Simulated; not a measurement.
PtS2 (CdI2 type, P-3m1), plane-wave PAW PBE+D3(BJ), all energies at zero smearing, with the estimated change up to a 700 eV cutoff added, with one set of potentials and settings (totals compare only within such a set). Cell of 3 atoms (1 Pt, 2 S): -14329.472 eV.

```csv
element,reference phase,E (eV/atom)
Pt,"Fm-3m, 1 atoms in the cell",-12523.7759
S,"Fddd, 32 atoms in the cell",-902.2562
```

Formation energy per atom, worked out: (-14329.472 − 1×(-12523.7759) − 2×(-902.2562))/3 = -0.394 eV/atom (-38 kJ per mol of atoms), at 0 K, without zero-point energy or fitted corrections.

Measured, for comparison: ΔH_f (eV/atom) -0.38 [room temperature; 298 K; as given in Yubo Zhang, Daniil A. Kitchaev, Julia Yang et al., npj Computational Materials (2018), doi:10.1038/s41524-018-0065-z] against -0.39. The calculation is for a static lattice.

The cell was relaxed with PBE+D3(BJ) under the symmetry of its start; of distortions, only those at the zone centre were tested. No spin polarisation was allowed. The references are the lowest solids computed at this level, not always the standard phases. Spin–orbit coupling is left out wherever it is not named.

Potentials: the later of the program's two PAW sets.
